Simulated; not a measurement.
# Lattice thermal conductivity of RbCl (rock salt, Fm-3m)

Method: the linearised phonon Boltzmann equation (three-phonon plus isotope scattering); PBEsol density-functional theory (plane waves, PAW); third-order constants from a 54-atom supercell out to 6.9 Å, harmonic mesh 6×6×6, k mesh 6×6×6, scattering mesh 13×13×13.

| T (K) | κ (W/m/K) | κ, relaxation time | coherences (mean) |
|---|---|---|---|
| 100 | 7.3 | 7.1 | 0.022 |
| 150 | 4.8 | 4.6 | 0.031 |
| 200 | 3.6 | 3.5 | 0.038 |
| 250 | 2.9 | 2.8 | 0.044 |
| 300 | 2.4 | 2.3 | 0.049 |
| 400 | 1.8 | 1.8 | 0.057 |
| 500 | 1.5 | 1.4 | 0.064 |
| 600 | 1.2 | 1.2 | 0.070 |

- mean free path below which half of κ is carried at 300 K = 11 nm
- highest phonon frequency = 5.0 THz
- exponent n of κ ∝ T⁻ⁿ above 300 K = 0.95

Computed at 300 K against measurement: lattice thermal conductivity 2.4 computed, 2.8 measured W/(m K) (-14 %; Cormac Toher, Corey Oses, Jose J. Plata et al., Physical Review Materials (2017), arXiv:1611.05714).  

The result is for a perfect infinite crystal and omits four-phonon processes.

No phase change or melting is allowed for: the numbers belong to this structure as given.

The program is a first-principles code.
